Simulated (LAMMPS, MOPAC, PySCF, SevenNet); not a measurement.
**Ladder of methods for the lattice constant a of diamond**

Reference value: 3.553 Å (measured, static lattice: zero-point anharmonic expansion removed, our sources range from 3.543 to 3.555; as tabulated in Mejia-Rodriguez and Trickey (2018), arXiv:1807.09216).

```
level (code)                                value (Å)  error (%)
---------------------------------------  ------------  ---------
ReaxFF cho (LAMMPS)                             3.619      +1.86
PM7 semi-empirical Hartree-Fock (MOPAC)         3.572      +0.53
SevenNet-0                                      3.571      +0.51
PBE (PySCF)                              3.572 ± 0.02      +0.53
PBE0 (PySCF)                             3.549 ± 0.02      -0.11
Hartree–Fock (PySCF)                     3.550 ± 0.02      -0.08
MP2 (PySCF)                              3.537 ± 0.02      -0.45
CCSD (PySCF)                             3.542 ± 0.02      -0.31
CCSD(T) (PySCF)                          3.552 ± 0.02      -0.03
```

Leaving aside ReaxFF cho (a potential made for the oxidation of hydrocarbons, used here outside that purpose): Once the reference is moved by up to 0.28 % (a margin picked here for doubts on the reference and the settings) and values within 0.10 % count as equal, the nearest can be CCSD(T) (-0.03 %), Hartree–Fock (-0.08 %), PBE0 (-0.11 %), CCSD (-0.31 %), SevenNet-0 (+0.51 %), PM7 semi-empirical Hartree-Fock (MOPAC) (+0.53 %) or PBE (+0.53 %). This leaves out the bars of ± 0.02 Å, which are wider than that margin: with them, MP2 (-0.45 %) can be the nearest too, and the PySCF rows can't be ranked by their closeness to the reference. Within 1 %: PM7 semi-empirical Hartree-Fock (MOPAC), SevenNet-0, PBE, PBE0, Hartree–Fock, MP2, CCSD, CCSD(T).

A ± on a computed value is a rough bar: the spread of its extrapolation, a floor set from checks against published values, or a statistical error. PM7 semi-empirical Hartree-Fock (MOPAC): the method was fitted mainly to molecules. PM7 semi-empirical Hartree-Fock (MOPAC): the run uses a supercell at the zone centre in place of a k mesh.

Empirical potentials (ReaxFF cho) are fitted to chosen data: where that held the value shown, agreement is built in, and what lay outside the fit can be far off. Machine-learned potentials (SevenNet-0) are trained on DFT data: a solid inside that data is no test of them.

Differences are worked out from the printed values.
